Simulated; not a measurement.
A calculation on rhombohedral A7 Bi returned lattice constant a 4.530 Å, lattice parameter c 11.646 Å, equilibrium volume per atom 34.49 Å³/atom.

For reference: lattice constant a 4.533 Å (measured, low temperature, zero-point motion not removed, hexagonal setting; as tabulated in Arnaud et al. (2016), arXiv:1602.08959); lattice parameter c 11.796 Å (measured, low temperature, zero-point motion not removed, hexagonal setting; as tabulated in Arnaud et al. (2016), arXiv:1602.08959); equilibrium volume per atom 35.13 Å³/atom (measured, copied from a table, unchecked, extrapolated to 0 K and zero-point effects removed; as tabulated in Lejaeghere et al. (2013), arXiv:1204.2733).

**Question.** Which level of theory produced these numbers?
A. r²SCAN+rVV10
B. PBE-D4
C. rVV10
D. HSE06

**Answer.** B, PBE-D4

The others give: r²SCAN+rVV10 4.519 Å, 12.059 Å, 35.54 Å³/atom; rVV10 4.617 Å, 12.120 Å, 37.29 Å³/atom; HSE06 4.513 Å, 12.236 Å, 35.97 Å³/atom.

Unless a cell is named, each level is at its own relaxed cell (HSE06 35.97, PBE-D4 34.49, r²SCAN+rVV10 35.54, rVV10 37.29 Å³/atom).

Caveats: exact exchange on metals is sensitive to the k mesh and can open a false gap (HSE06); the cell comes from a level without a dispersion term, which matters for the spacing of layers, chains or molecules (HSE06). The program's density-functional and Hartree–Fock values are scalar-relativistic unless marked +SOC, with PAW data made under PBE.
